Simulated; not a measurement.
# CH2B (doublet): correlated methods under varied settings at scale of all distances = 1.481

Aim: run CH2B (doublet) at one geometry under a spread of methods and options, and see what each costs and gives.

Computed with an electronic-structure code, Gaussian basis. Level: the settings change from run to run.

18 further runs of the same task are left out: 1 for a known fault of the program, 1 for a mislabelled method, 13 that didn't finish, 3 set aside as unsound or not needed.

## Step 1: The system

The geometry derives from a PBE0/def2-TZVP stationary point (not a proven minimum). All distances are scaled together.

4 atoms, charge 0, spin multiplicity 2.

Atoms are counted from 1 here; the program's logs count them from 0.

No contacts short enough for the rule that draws bonds.

Geometry (Å):

```csv
atom,x (Å),y (Å),z (Å)
B1,0.0000,0.0000,1.2240
C2,0.0000,0.0000,-0.8225
H3,0.0000,-1.3702,-1.6642
H4,0.0000,1.3702,-1.6642
```

## Step 2: BCCD on UHF/6-31++G**

in.yaml

```yaml
crystal:
  periodic: [false, false, false]
  atoms:
    - {symbol: B, position_ang: [0.000000, 0.000000, 1.224048]}
    - {symbol: C, position_ang: [0.000000, 0.000000, -0.822464]}
    - {symbol: H, position_ang: [0.000000, -1.370159, -1.664191]}
    - {symbol: H, position_ang: [0.000000, 1.370159, -1.664191]}
basis:
  gaussian: {orbitals: "6-31++G**"}
magnetization: {spin_polarized: true, initial_magnetization: 1}
correlation: {method: bccd, electrons: outside_noble_gas, diis_vectors: 12}
```

Run with:

```bash
> dft run in.yaml --threads 1 --pin off --events-out ev --progress --plain --max-ram 2393MiB
```

What it wrote, cut to the lines that bear on the results:

```text
Functional definition: HF
  name "HF"
  cite "Fock, Z. Phys. 61, 126 (1930) doi:10.1007/BF01340294"
  parent pbe
[...]
449 factors; integrals over basis functions are off by at most 6.5e-4 eV
[...]
mean field -1723.92483329 eV, -63.3530691051 hartree, gradient 1.9e-6 eV, S^2 1.285234; 23 other end points of the search recorded, 0 dependent functions left out
determinant -1723.92483329 eV, -63.3530691051 hartree, with singles and doubles -1730.04051735 eV, -63.5778163491 hartree
determinant -1722.86598763 eV, -63.3141572449 hartree, with singles and doubles -1728.34101031 eV, -63.5153606172 hartree
determinant -1722.78526345 eV, -63.3111906861 hartree, with singles and doubles -1728.04895094 eV, -63.5046276335 hartree
determinant -1722.42046017 eV, -63.2977844126 hartree, with singles and doubles -1728.24246083 eV, -63.5117389906 hartree
determinant -1722.23224903 eV, -63.2908677809 hartree, with singles and doubles -1727.82432263 eV, -63.4963726951 hartree
determinant -1721.92713020 eV, -63.2796548708 hartree, with singles and doubles -1727.54193764 eV, -63.4859952382 hartree
determinant -1721.70517955 eV, -63.2714983349 hartree, with singles and doubles -1727.13450235 eV, -63.4710222675 hartree
determinant -1721.37737802 eV, -63.2594518506 hartree, with singles and doubles -1727.39855467 eV, -63.4807260112 hartree
determinant -1721.29038773 eV, -63.2562550167 hartree, with singles and doubles -1728.40552798 eV, -63.5177315980 hartree
determinant -1720.87237766 eV, -63.2408934299 hartree, with singles and doubles -1726.94246475 eV, -63.4639650159 hartree
2 core orbitals not correlated: weight in the atoms' cores, before any rotation towards them, 1.000 or more for the frozen orbitals, at most 0.000 for the correlated occupied ones
reference -1723.92483329 eV, -63.3530691051 hartree; 5, 4 occupied and 43, 44 virtual orbitals, 449 factors
second order -4.47589723 eV of doubles, -0.00000000 eV of singles
cycle   1  -6.14349744 eV  change   -2.7e-1 eV  update   4.8e-2
[...]
cycle  15  -6.12466847 eV  change    5.2e-6 eV  update   7.7e-6
Total energy: -1730.04950176 eV, -63.5781465201 hartree
```

Wall time 8.5 s (1 thread of Arm Neoverse V1, shared host).

From the report: ⟨S²⟩ of the determinant 1.285 (pure doublet: 0.75); correlation -6.1247 eV; largest double amplitude 0.06. The determinant is far from a pure spin state, so its energy mixes those of several spin states (harmless only where they are near-degenerate, as at dissociation).

## Step 3: CISD/cc-pVTZ-DK

in.yaml

```yaml
crystal:
  periodic: [false, false, false]
  atoms:
    - {symbol: B, position_ang: [0.000000, 0.000000, 1.224048]}
    - {symbol: C, position_ang: [0.000000, 0.000000, -0.822464]}
    - {symbol: H, position_ang: [0.000000, -1.370159, -1.664191]}
    - {symbol: H, position_ang: [0.000000, 1.370159, -1.664191]}
basis:
  gaussian: {orbitals: cc-pVTZ-DK, fitting: {mean_field: def2-universal-jkfit}}
magnetization: {spin_polarized: false, initial_magnetization: 1}
correlation: {active_space: {ras: {orbitals: [6, 1, 81], electrons: 13, max_holes: 2, max_particles: 2}, fixed_orbitals: true}}
scf: {lower_state_search: off}
```

The command is unchanged.

What it wrote:

```text
Functional definition: HF
  name "HF"
  cite "Fock, Z. Phys. 61, 126 (1930) doi:10.1007/BF01340294"
  parent pbe
  exchange = exact_x
  correlation = 0
these checks for a lower state are left out or cut short: stability, starts, cluster_reference, orbital_swaps, neighbouring_geometries, increment
186 factors; integrals over basis functions are off by at most 1.3e0 eV
mean field evaluation 1: about -1723.3680 eV, gradient 1.2e1 eV
mean field evaluation 2: about -1724.1448 eV, gradient 6.5e0 eV
mean field evaluation 4: about -1724.5548 eV, gradient 1.4e0 eV
mean field evaluation 8: about -1724.5835 eV, gradient 1.9e-6 eV
mean field -1724.58352247 eV, -63.3772754860 hartree, gradient 1.9e-6 eV, S^2 0.750000; 0 other end points of the search recorded, 0 dependent functions left out
reference -1724.58352247 eV, -63.3772754860 hartree; 7, 6 occupied and 81, 82 virtual orbitals, 186 factors
state -1731.72509274 eV, -63.6397233529 hartree
Total energy: -1731.72509274 eV, -63.6397233529 hartree
Relativity: scalar
Checks for a lower state left out: stability, starts, cluster_reference, orbital_swaps, neighbouring_geometries, increment
```

It took 22 s on 1 thread of Arm Neoverse V1, shared host; peak memory 0.37 GiB.

From the report: 167,920 determinants.

## Step 4: BCCD(T) on ROHF/cc-pVDZ

in.yaml

```yaml
crystal:
  periodic: [false, false, false]
  atoms:
    - {symbol: B, position_ang: [0.000000, 0.000000, 1.224048]}
    - {symbol: C, position_ang: [0.000000, 0.000000, -0.822464]}
    - {symbol: H, position_ang: [0.000000, -1.370159, -1.664191]}
    - {symbol: H, position_ang: [0.000000, 1.370159, -1.664191]}
basis:
  gaussian: {orbitals: cc-pVDZ}
magnetization: {spin_polarized: false, initial_magnetization: 1}
correlation: {method: bccd_t, electrons: valence, diis_vectors: 4}
```

Same command.

What it wrote, cut to the lines that bear on the results:

```text
Functional definition: HF
  name "HF"
  cite "Fock, Z. Phys. 61, 126 (1930) doi:10.1007/BF01340294"
  parent pbe
[...]
358 factors; integrals over basis functions are off by at most 1.3e-3 eV
[...]
mean field -1723.76323964 eV, -63.3471306482 hartree, gradient 1.9e-6 eV, S^2 0.750000; 8 other end points of the search recorded, 0 dependent functions left out
[...]
determinant -1723.76323964 eV, -63.3471306482 hartree, with singles and doubles -1730.40428355 eV, -63.5911845102 hartree
determinant -1721.35129880 eV, -63.2584934571 hartree, with singles and doubles -1727.78730537 eV, -63.4950123359 hartree
determinant -1721.02932186 eV, -63.2466610227 hartree, with singles and doubles -1728.64712674 eV, -63.5266101887 hartree
determinant -1720.43696446 eV, -63.2248922898 hartree, with singles and doubles -1727.09712212 eV, -63.4696485694 hartree
unrestricted determinant -1724.10580974 eV, -63.3597198672 hartree, S^2 1.2843
2 core orbitals not correlated: weight in the atoms' cores, before any rotation towards them, 1.000 or more for the frozen orbitals, at most 0.000 for the correlated occupied ones
reference -1723.76323964 eV, -63.3471306482 hartree; 5, 4 occupied and 31, 32 virtual orbitals, 358 factors
second order -5.22274940 eV of doubles, -0.07382720 eV of singles
cycle   1  -6.62404339 eV  change    1.7e-2 eV  update   1.1e-2
[...]
cycle  14  -6.61792085 eV  change   -5.8e-7 eV  update   2.6e-6
perturbative correction -0.31679491 eV, -0.0116419980 hartree
Total energy: -1730.69795540 eV, -63.6019767516 hartree
```

Run time: 3 s. Hardware: 1 thread of Arm Neoverse V1, shared host.

From the report: correlation -6.9347 eV; largest double amplitude 0.08.

## Step 5: CCSDT on UHF/cc-pVDZ

in.yaml, as its differences from that of step 4:

```diff
@@ -9,3 +9,3 @@
   gaussian: {orbitals: cc-pVDZ}
-magnetization: {spin_polarized: false, initial_magnetization: 1}
-correlation: {method: bccd_t, electrons: valence, diis_vectors: 4}
+magnetization: {spin_polarized: true, initial_magnetization: 1}
+correlation: {method: ccsdt, electrons: outside_noble_gas}
```

The command is unchanged.

What it wrote, cut to the lines that bear on the results:

```text
Functional definition: HF
  name "HF"
  cite "Fock, Z. Phys. 61, 126 (1930) doi:10.1007/BF01340294"
  parent pbe
[...]
704 factors; integrals over basis functions are off by at most 1.8e-7 eV
[...]
mean field -1724.10581908 eV, -63.3597202101 hartree, gradient 2.9e-6 eV, S^2 1.284311; 26 other end points of the search recorded, 0 dependent functions left out
determinant -1724.10581908 eV, -63.3597202101 hartree, with singles and doubles -1730.34490105 eV, -63.5890022436 hartree
determinant -1723.05210922 eV, -63.3209970872 hartree, with singles and doubles -1728.67251173 eV, -63.5275430696 hartree
determinant -1722.97815498 eV, -63.3182793189 hartree, with singles and doubles -1728.39014213 eV, -63.5171661785 hartree
determinant -1722.64017772 eV, -63.3058588837 hartree, with singles and doubles -1728.56795686 eV, -63.5237007493 hartree
[...]
determinant -1721.42032267 eV, -63.2610300374 hartree, with singles and doubles -1728.68769055 eV, -63.5281008810 hartree
determinant -1720.97229857 eV, -63.2445654557 hartree, with singles and doubles -1727.11350043 eV, -63.4702504611 hartree
determinant -1720.74783281 eV, -63.2363164909 hartree, with singles and doubles -1726.35443047 eV, -63.4423551547 hartree
determinant -1724.05391956 eV, -63.3578129380 hartree, with singles and doubles -1730.39062635 eV, -63.5906826173 hartree
2 core orbitals not correlated: weight in the atoms' cores, before any rotation towards them, 1.000 or more for the frozen orbitals, at most 0.000 for the correlated occupied ones
reference -1724.10581908 eV, -63.3597202101 hartree; 5, 4 occupied and 31, 32 virtual orbitals, 704 factors
second order -4.54851615 eV of doubles, -0.00000000 eV of singles
cycle   1  -5.24907400 eV  change   -7.0e-1 eV  update   1.2e-1
[...]
cycle  30  -6.64983093 eV  change   -7.5e-7 eV  update   1.0e-6
Total energy: -1730.75565001 eV, -63.6040969894 hartree
```

Run time: 17 s. Hardware: 1 thread of Arm Neoverse V1, shared host.

From the report: ⟨S²⟩ of the determinant 1.284 (pure doublet: 0.75); correlation -6.6498 eV; T1 0.103; largest double amplitude 0.10. The determinant is far from a pure spin state, so its energy mixes those of several spin states (harmless only where they are near-degenerate, as at dissociation).

## Step 6: The runs in one table

```csv
level,correlated,functions,energy (eV),time
BCCD on UHF/6-31++G**,outside noble gas,50,-1730.0495,8.5 s
CISD/cc-pVTZ-DK,all,88,-1731.7251,22 s
BCCD(T) on ROHF/cc-pVDZ,valence,38,-1730.6980,3 s
CCSDT on UHF/cc-pVDZ,outside noble gas,38,-1730.7557,17 s
```

## Step 7: Results

```
quantity                         value
    runs                             4
quickest  BCCD(T) on ROHF/cc-pVDZ, 3 s
 slowest         CISD/cc-pVTZ-DK, 22 s
```

What this shows: Total energies in different bases, with other cores or another treatment of relativity can't be set against each other. CISD/cc-pVTZ-DK took 7 times as long as BCCD(T) on ROHF/cc-pVDZ; the jobs differ in more than the method.
